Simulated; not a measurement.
We consider rock-salt NaBr, described by LC-ωPBE (PAW).

Numerical settings: plane-wave cutoff 460 eV, 8×8×8 k mesh, Fermi–Dirac smearing 0.01 eV, scalar-relativistic PAW data made under PBE.

The direct gap at Γ against volume; x = 100 ln(V/26.162 Å³). One gap is withheld.

| V (Å³/atom) | x | gap (eV) |
|---|---|---|
| 24.953 | -4.73 | ? |
| 25.610 | -2.13 | 10.585 |
| 26.162 | 0.00 | 10.510 |
| 26.923 | 2.87 | 10.411 |
| 27.580 | 5.28 | 10.333 |

### Question
Fit a straight line to the rows shown, give the volume deformation potential and predict the withheld gap.

### Answer
Means of the 4 rows: x̄ = 1.505, ȳ = 10.4597 eV. Σ(x − x̄)(y − ȳ) = -1.0759 and Σ(x − x̄)² = 31.592, so the slope is -0.0341 eV per unit of x, and dE_g/d ln V = -3.4 eV. At x = -4.73: 10.4597 + (-0.0341) × (-4.73 − (1.505)) = 10.672 eV. The run gives 10.681 eV, 0.009 eV above the line, as the curve bends the same way over all rows.

Measured, for comparison: band gap 7.1 eV (temperature not stated, not corrected to a static lattice; as tabulated in Aguado et al. (1998), arXiv:cond-mat/9809176).

Spin–orbit coupling is not included.
